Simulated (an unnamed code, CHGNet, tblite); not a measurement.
1T (CdI2-type) SnS₂, equilibrium lattice constant a

Reference value: 3.646 Å (measured, room temperature, no zero-point or thermal correction, sources range from 3.640 to 3.650; as tabulated in Lima et al. (2018), arXiv:1803.05430).

Q: What do GFN1-xTB, CHGNet 0.3.0, LDA, PBE, PBEsol+SOC, PBE-D3(BJ), PBE0 give, and how far is each from the reference?

A: 
| level (code) | value (Å) | difference (%) |
|---|---|---|
| GFN1-xTB (tblite) | 3.442 | -5.60 |
| CHGNet 0.3.0 (CHGNet) | 3.727 | +2.22 |
| LDA (unnamed code) | 3.632 | -0.38 |
| PBE (unnamed code) | 3.702 | +1.54 |
| PBEsol+SOC (unnamed code) | 3.650 | +0.11 |
| PBE-D3(BJ) (unnamed code) | 3.669 | +0.63 |
| PBE0 (unnamed code) | 3.659 | +0.36 |

The reference is not for a static lattice or low temperature, so close values are not ranked against it. Off by more than 1.25 % (a bound picked here): GFN1-xTB (-5.60 %), CHGNet 0.3.0 (+2.22 %), PBE (+1.54 %).

The measured value isn't corrected to a static lattice, so vibrations enter the comparison. A static lattice is as a rule a little smaller than the measured one.  GFN1-xTB: the method was fitted mainly to molecules. GFN1-xTB: the run uses a supercell at the zone centre in place of a k mesh. LDA, PBE, PBEsol+SOC, PBE0: the cell comes from a level without a dispersion term, which matters for the spacing of layers, chains or molecules. Cutoffs and k meshes differ between the levels. The unnamed code's density-functional and Hartree–Fock values are scalar-relativistic unless marked +SOC, with PAW data made under PBE.

Machine-learned potentials (CHGNet 0.3.0) are trained on DFT data, which may include these solids.

Differences are worked out from the printed values.

The unnamed code is a program for electronic structure.
